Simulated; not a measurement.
**CHSi−: one structure at several levels**

Aim: energy, forces and dipole at a frame of a short trajectory, from CCSD(T) and from density functionals.

Computed with an electronic-structure code, Gaussian basis. Level: single points in def2-TZVPPD.

Cores are frozen in the correlated methods.

## (1) Where the work starts

SMILES `[C-]#[SiH]`, 3 atoms, charge -1, spin multiplicity 1.

Atoms are counted from 1 here; the program's logs count them from 0.

Bond lengths: C1–Si2 1.672 Å, Si2–H3 1.547 Å. Angles: C1–Si2–H3 175.2°.

Geometry (Å):

```
C    -0.82404    1.35590   -0.30006
Si    0.02382   -0.05207    0.00741
H     0.89917   -1.28210    0.34669
```

## (2) PBE-D4/def2-TZVPPD

File run/in.yaml:

```yaml
crystal:
  periodic: [false, false, false]
  atoms:
    - {symbol: C, position_ang: [-0.824040, 1.355895, -0.300057]}
    - {symbol: Si, position_ang: [0.023818, -0.052067, 0.007413]}
    - {symbol: H, position_ang: [0.899170, -1.282097, 0.346694]}
basis:
  gaussian: {orbitals: "def2-TZVPPD.json"}
total_charge: -1
hamiltonian: {xc: pbe, dispersion: d4}
output: {forces: true}
```

The basis file named in the input lies beside it (Basis Set Exchange, JSON).

The run is started by

```
> dft run in.yaml --threads 2 --pin off --events-out ev --progress --plain --max-ram 3481MiB
```

Standard output:

```text
Functional definition: PBE
  name "PBE"
  cite "Perdew, Burke & Ernzerhof, Phys. Rev. Lett. 77, 3865 (1996) doi:10.1103/PhysRevLett.77.3865"
  parent pbe
  parameter kappa = 0.804
  parameter beta = 0.06672455060314922
  exchange = pbe_x(kappa = kappa, mu = beta*pi^2/3)
  correlation = pbe_c(beta = beta)
538 factors; their error is unknown
mean field evaluation 1: about -8916.1804 eV, gradient 4.3e1 eV
mean field evaluation 2: about -8837.8937 eV, gradient 1.2e2 eV
mean field evaluation 4: about -8921.4212 eV, gradient 8.0e0 eV
mean field evaluation 8: about -8921.6457 eV, gradient 1.4e-1 eV
mean field evaluation 16: about -8921.6457 eV, gradient 1.5e-5 eV
mean field -8921.64572667 eV, -327.8644331464 hartree, gradient 1.4e-5 eV, S^2 0.000000; 0 other end points of the search recorded, 0 dependent functions left out
the calculation of the forces begins
reference -8921.64576053 eV, -327.8644343909 hartree; 11, 11 occupied and 91, 91 virtual orbitals, 538 factors
Total energy: -8921.70926861 eV, -327.8667682695 hartree
Atom 0 at    -0.824040     1.355895    -0.300057 Å, force    -0.538727     0.908572    -0.194003 eV/Å
Atom 1 at     0.023818    -0.052067     0.007413 Å, force     0.585819    -0.988262     0.210934 eV/Å
Atom 2 at     0.899170    -1.282097     0.346694 Å, force    -0.047091     0.079690    -0.016932 eV/Å
Dipole moment:     0.403378    -0.616003     0.151543 e Å
```

Run time: 0.7 s. Hardware: 2 threads of Arm Neoverse V2, shared host; peak memory 0.12 GiB.

## (3) r2SCAN-D4/def2-TZVPPD

run/in.yaml: that of step 2 with these lines changed.

```diff
@@ -9,3 +9,3 @@
 total_charge: -1
-hamiltonian: {xc: pbe, dispersion: d4}
+hamiltonian: {xc: r2scan, dispersion: d4}
 output: {forces: true}
```

The run is started by

```
> dft run in.yaml --threads 2 --pin off --events-out ev --progress --plain --max-ram 3481MiB
```

Standard output:

```text
Functional definition: r2SCAN
  name "r2SCAN"
  cite "Furness, Kaplan, Ning, Perdew & Sun, J. Phys. Chem. Lett. 11, 8208 (2020) doi:10.1021/acs.jpclett.0c02405"
  cite "Furness, Kaplan, Ning, Perdew & Sun, J. Phys. Chem. Lett. 11, 9248 (2020) doi:10.1021/acs.jpclett.0c03077"
  parent r2scan
  parameter k0 = 0.174
  parameter k1 = 0.065
  parameter a1 = 4.9479
  exchange = r2scan_x(k0 = k0, k1 = k1, a1 = a1)
  correlation = r2scan_c
538 factors; their error is unknown
mean field evaluation 1: about -8920.9767 eV, gradient 3.8e1 eV
mean field evaluation 2: about -8858.3418 eV, gradient 1.1e2 eV
mean field evaluation 4: about -8925.3598 eV, gradient 5.7e0 eV
mean field evaluation 8: about -8925.4627 eV, gradient 1.3e-1 eV
mean field evaluation 16: about -8925.4553 eV, gradient 2.4e-4 eV
mean field -8925.45528079 eV, -328.0044316782 hartree, gradient 1.2e-5 eV, S^2 0.000000; 0 other end points of the search recorded, 0 dependent functions left out
the calculation of the forces begins
reference -8925.45529043 eV, -328.0044320326 hartree; 11, 11 occupied and 91, 91 virtual orbitals, 538 factors
Total energy: -8925.46900324 eV, -328.0049359689 hartree
Atom 0 at    -0.824040     1.355895    -0.300057 Å, force    -0.377165     0.642439    -0.135202 eV/Å
Atom 1 at     0.023818    -0.052067     0.007413 Å, force     0.533982    -0.878405     0.194459 eV/Å
Atom 2 at     0.899170    -1.282097     0.346694 Å, force    -0.156817     0.235966    -0.059257 eV/Å
Dipole moment:     0.426959    -0.650372     0.160562 e Å
```

Wall time 1.4 s (2 threads of Arm Neoverse V2, shared host); peak memory 0.13 GiB.

## (4) PBE0-D4/def2-TZVPPD

run/in.yaml: that of step 3 with these lines changed.

```diff
@@ -9,3 +9,3 @@
 total_charge: -1
-hamiltonian: {xc: r2scan, dispersion: d4}
-output: {forces: true}
+hamiltonian: {xc: pbe0, dispersion: d4}
+output: {forces: true, orbitals: {seedname: orbitals}}
```

The run is started by

```
> dft run in.yaml --threads 2 --pin off --events-out ev --progress --plain --max-ram 3481MiB
```

Standard output:

```text
Functional definition: PBE0
  name "PBE0"
  cite "Adamo & Barone, J. Chem. Phys. 110, 6158 (1999) doi:10.1063/1.478522"
  cite "Perdew, Burke & Ernzerhof, Phys. Rev. Lett. 77, 3865 (1996) doi:10.1103/PhysRevLett.77.3865"
  parent pbe
  parameter a = 0.25
  parameter kappa = 0.804
  parameter beta = 0.06672455060314922
  exchange = (1 - a)*pbe_x(kappa = kappa, mu = beta*pi^2/3) + a*exact_x
  correlation = pbe_c(beta = beta)
555 factors; their error is unknown
mean field evaluation 1: about -8919.3582 eV, gradient 2.9e1 eV
mean field evaluation 2: about -8887.0946 eV, gradient 9.1e1 eV
mean field evaluation 4: about -8921.9316 eV, gradient 2.1e0 eV
mean field evaluation 8: about -8921.9446 eV, gradient 3.5e-2 eV
mean field evaluation 16: about -8921.9665 eV, gradient 4.5e-5 eV
mean field -8921.96649856 eV, -327.8762212961 hartree, gradient 4.5e-5 eV, S^2 0.000000; 0 other end points of the search recorded, 0 dependent functions left out
the calculation of the forces begins
reference -8921.96652294 eV, -327.8762221919 hartree; 11, 11 occupied and 91, 91 virtual orbitals, 555 factors
Total energy: -8922.01929119 eV, -327.8781613893 hartree
Atom 0 at    -0.824040     1.355895    -0.300057 Å, force    -0.225461     0.415036    -0.077793 eV/Å
Atom 1 at     0.023818    -0.052067     0.007413 Å, force     0.441942    -0.758590     0.157855 eV/Å
Atom 2 at     0.899170    -1.282097     0.346694 Å, force    -0.216482     0.343554    -0.080062 eV/Å
Dipole moment:     0.447927    -0.680803     0.168594 e Å
```

It took 0.75 s on 2 threads of Arm Neoverse V2, shared host; peak memory 0.13 GiB.

## (5) wB97M-V/def2-TZVPPD

run/in.yaml: that of step 4 with these lines changed.

```diff
@@ -9,3 +9,3 @@
 total_charge: -1
-hamiltonian: {xc: pbe0, dispersion: d4}
-output: {forces: true, orbitals: {seedname: orbitals}}
+hamiltonian: {xc: {name: wB97M-V}}
+output: {forces: true}
```

The run is started by

```
> dft run in.yaml --threads 2 --pin off --events-out ev --progress --plain --max-ram 3481MiB
```

Standard output:

```text
Functional definition: wB97M-V
  name "wB97M-V"
  cite "Mardirossian & Head-Gordon, J. Chem. Phys. 144, 214110 (2016) doi:10.1063/1.4952647"
  cite "Becke, J. Chem. Phys. 107, 8554 (1997) doi:10.1063/1.475007"
  cite "Vydrov & Van Voorhis, J. Chem. Phys. 133, 244103 (2010) doi:10.1063/1.3521275"
  # Of w^i u^j: cxij and so on, Table III.
  parameter omega = 0.3/bohr
  parameter cx = 0.15
  parameter cx01 = 1.007
  parameter cx10 = 0.259
  parameter css00 = 0.443
  parameter css04 = -1.437
  parameter css10 = -4.535
  parameter css20 = -3.390
  parameter css43 = 4.278
  parameter cos00 = 1.000
  parameter cos10 = 1.358
  parameter cos20 = 2.924
  parameter cos21 = -8.812
  parameter cos60 = -1.390
  parameter cos61 = 9.142
  parameter b = 6.0
  parameter c = 0.01
  gx(w, u) = 1 - cx + cx01*u + cx10*w
  gss(w, u) = css00 + css04*u^4 + css10*w + css20*w^2 + css43*w^4*u^3
  gos(w, u) = cos00 + cos10*w + (cos20 + cos21*u)*w^2 + (cos60 + cos61*u)*w^6
  exchange = spin_sum(e_x_unif_sr(omega)*gx(b97_w, b97_u_x)) + cx*exact_x_sr(omega) + exact_x_lr(omega)
  correlation = spin_sum(e_c_pw_mod_same_spin*gss(b97_w, b97_u_same))
      + integral(e_c_pw_mod_opposite_spin*gos(b97_w_opposite, b97_u_opposite)) + vv10(b, c)
543 factors; their error is unknown
143 factors; integrals over basis functions are off by at most 7.9e-5 eV
mean field evaluation 1: about -8924.3013 eV, gradient 1.9e1 eV
mean field evaluation 2: about -8921.7861 eV, gradient 3.5e1 eV
mean field evaluation 4: about -8925.5728 eV, gradient 1.0e0 eV
mean field evaluation 8: about -8925.5952 eV, gradient 3.8e-2 eV
mean field evaluation 16: about -8925.6041 eV, gradient 2.2e-4 eV
mean field -8925.60409437 eV, -328.0099004762 hartree, gradient 2.6e-5 eV, S^2 0.000000; 0 other end points of the search recorded, 0 dependent functions left out
the calculation of the forces begins
reference -8925.60413420 eV, -328.0099019401 hartree; 11, 11 occupied and 91, 91 virtual orbitals, 543 factors
Total energy: -8925.60413420 eV, -328.0099019401 hartree
Atom 0 at    -0.824040     1.355895    -0.300057 Å, force     0.030102     0.024526     0.018195 eV/Å
Atom 1 at     0.023818    -0.052067     0.007413 Å, force     0.316582    -0.583848     0.109128 eV/Å
Atom 2 at     0.899170    -1.282097     0.346694 Å, force    -0.346684     0.559322    -0.127323 eV/Å
Dipole moment:     0.487888    -0.740394     0.183747 e Å
```

Wall time 2.8 s (2 threads of Arm Neoverse V2, shared host); peak memory 0.17 GiB.

## (6) CCSD(T)/def2-TZVPPD

run/in.yaml: that of step 5 with these lines changed.

```diff
@@ -9,3 +9,3 @@
 total_charge: -1
-hamiltonian: {xc: {name: wB97M-V}}
+correlation: {method: ccsd_t}
 output: {forces: true}
```

The run is started by

```
> dft run in.yaml --threads 2 --pin off --events-out ev --progress --plain --max-ram 3481MiB
```

Standard output:

```text
Functional definition: HF
  name "HF"
  cite "Fock, Z. Phys. 61, 126 (1930) doi:10.1007/BF01340294"
  parent pbe
  exchange = exact_x
  correlation = 0
597 factors; integrals over basis functions are off by at most 1.1e-3 eV
mean field evaluation 1: about -8902.1804 eV, gradient 1.4e1 eV
mean field evaluation 2: about -8902.1811 eV, gradient 1.4e1 eV
mean field evaluation 4: about -8903.0117 eV, gradient 5.0e0 eV
mean field evaluation 8: about -8903.1594 eV, gradient 4.4e-1 eV
mean field evaluation 16: about -8903.0106 eV, gradient 5.0e0 eV
mean field evaluation 32: about -8897.7555 eV, gradient 1.6e0 eV
mean field evaluation 64: about -8897.7466 eV, gradient 1.1e-2 eV
mean field evaluation 96: about -8897.7533 eV, gradient 7.1e-1 eV
mean field -8903.16328691 eV, -327.1852160130 hartree, gradient 3.0e-6 eV, S^2 0.000000; 0 other end points of the search recorded, 0 dependent functions left out; unrestricted orbitals would lower it
6 core orbitals not correlated: weight in the atoms' cores, before any rotation towards them, 1.000 or more for the frozen orbitals, at most 0.000 for the correlated occupied ones
reference -8903.16328691 eV, -327.1852160130 hartree; 5, 5 occupied and 91, 91 virtual orbitals, 597 factors
second order -8.54768244 eV of doubles, -0.00000000 eV of singles
cycle   1  -7.97288527 eV  change    5.7e-1 eV  update   1.6e-1
cycle   2  -8.50211999 eV  change   -5.3e-1 eV  update   6.6e-2
cycle   3  -8.63122968 eV  change   -1.3e-1 eV  update   3.0e-2
cycle   4  -8.64001139 eV  change   -8.8e-3 eV  update   1.1e-2
cycle   5  -8.64900263 eV  change   -9.0e-3 eV  update   7.2e-3
cycle   6  -8.64899995 eV  change    2.7e-6 eV  update   3.1e-3
cycle   7  -8.64867242 eV  change    3.3e-4 eV  update   1.5e-3
cycle   8  -8.64914664 eV  change   -4.7e-4 eV  update   6.2e-4
cycle   9  -8.64910383 eV  change    4.3e-5 eV  update   2.4e-4
cycle  10  -8.64875946 eV  change    3.4e-4 eV  update   8.8e-5
cycle  11  -8.64876432 eV  change   -4.9e-6 eV  update   3.7e-5
cycle  12  -8.64876832 eV  change   -4.0e-6 eV  update   1.8e-5
cycle  13  -8.64876440 eV  change    3.9e-6 eV  update   8.8e-6
cycle  14  -8.64877493 eV  change   -1.1e-5 eV  update   4.0e-6
cycle  15  -8.64877208 eV  change    2.9e-6 eV  update   1.7e-6
perturbative correction -0.75270601 eV, -0.0276614358 hartree
the calculation of the forces begins
Total energy: -8912.56476499 eV, -327.5307139602 hartree
Atom 0 at    -0.824040     1.355895    -0.300057 Å, force    -0.737937     1.257213    -0.264503 eV/Å
Atom 1 at     0.023818    -0.052067     0.007413 Å, force     0.890875    -1.502905     0.320773 eV/Å
Atom 2 at     0.899170    -1.282097     0.346694 Å, force    -0.152937     0.245692    -0.056270 eV/Å
Dipole moment:     0.404124    -0.612101     0.152315 e Å
```

Wall time 7.5 s (2 threads of Arm Neoverse V2, shared host); peak memory 0.48 GiB.

## (7) Comparison

```
   method  RMS force component (eV/Å)  RMS error against CCSD(T) (eV/Å)  angle to CCSD(T) forces (°)
   PBE-D4                       0.530                             0.253                          4.8
r2SCAN-D4                       0.441                             0.343                          6.7
  PBE0-D4                       0.365                             0.448                         18.7
  wB97M-V                       0.317                             0.628                         51.0
  CCSD(T)                       0.777                         reference                    reference
```

Cost and force error (times from a shared host):

```csv
method,time,RMS force error (eV/Å)
PBE-D4,0.7 s,0.253
r2SCAN-D4,1.4 s,0.343
PBE0-D4,0.75 s,0.448
wB97M-V,2.8 s,0.628
CCSD(T),7.5 s,0
```

## (8) Outcome

| quantity | value |
| --- | --- |
| RMS force component | 0.317 to 0.777 eV/Å over the methods |
| RMS force error | PBE-D4 0.253, r2SCAN-D4 0.343, PBE0-D4 0.448, wB97M-V 0.628 eV/Å |
| HOMO and LUMO, PBE0-D4 | -0.43 and 3.78 eV |
| T1 diagnostic | 0.037 |

For forces PBE-D4 does best and wB97M-V worst. Frozen-core CCSD(T) forces in triple zeta carry basis errors of their own, and this is one geometry, so small gaps rank nothing. The T1 diagnostic is large here, over the usual mark for main-group molecules (transition-metal compounds often pass it harmlessly), so CCSD(T) itself may be off. The restricted Hartree–Fock reference is unstable towards an unrestricted one at one or more of these structures.
